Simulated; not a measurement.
Be₂C (fluorite or antifluorite type, Fm-3m), DFT-PBE with PAW potentials, all energies at zero smearing, with the estimated change up to a 700 eV cutoff added, with one set of potentials and settings (totals compare only within such a set). Cell of 3 atoms (2 Be, 1 C): -437.176 eV.

```tsv
element	reference phase	E (eV/atom)
Be	P6_3/mmc, 2 atoms in the cell	-92.7620
C	P6_3/mmc, 4 atoms in the cell	-250.9479
```

Formation energy per atom, worked out: (-437.176 − 2×(-92.7620) − 1×(-250.9479))/3 = -0.235 eV/atom (-23 kJ per mol of atoms), at 0 K, without zero-point energy or fitted corrections.

Measured, for comparison: ΔH_f (eV/atom) -0.31 [room temperature; 298 K; sources disagree; as given in Amanda Wang, Ryan Kingsbury, Matthew McDermott et al., Scientific Reports (2021), doi:10.1038/s41598-021-94550-5] against -0.23. The calculation is for a static lattice.

The cell was relaxed with PBE under the symmetry of its start. The references are the lowest solids computed at this level, not always the standard phases.

Potentials: the later of the program's two PAW sets.
